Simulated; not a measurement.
In plane-wave PAW LDA, Sr in the fcc (Cu type) structure (Fm-3m) relaxes to a = 5.783 Å. Sr has 12 nearest neighbours from 4.09 Å (cuboctahedral).

Electronic character: metallic (no gap).

Measured, for comparison: a (Å) 6.045 [static lattice; 0 K; as given in Gábor I. Csonka, John P. Perdew, Adrienn Ruzsinszky et al., Physical Review B (2009), arXiv:0903.4037] against 5.783. The calculation is for a static lattice.

The LDA relaxation kept the symmetry of its start. The volume lies 12 % below the measured one (static lattice; 0 K; as given in Gábor I. Csonka, John P. Perdew, Adrienn Ruzsinszky et al., Physical Review B (2009), arXiv:0903.4037). Spin–orbit coupling is left out wherever it is not named.

Potentials: the earlier of the program's two PAW sets. The files were generated under PBE; for other functionals the program regenerates the frozen cores, and for LDA and PBEsol the local potential too.
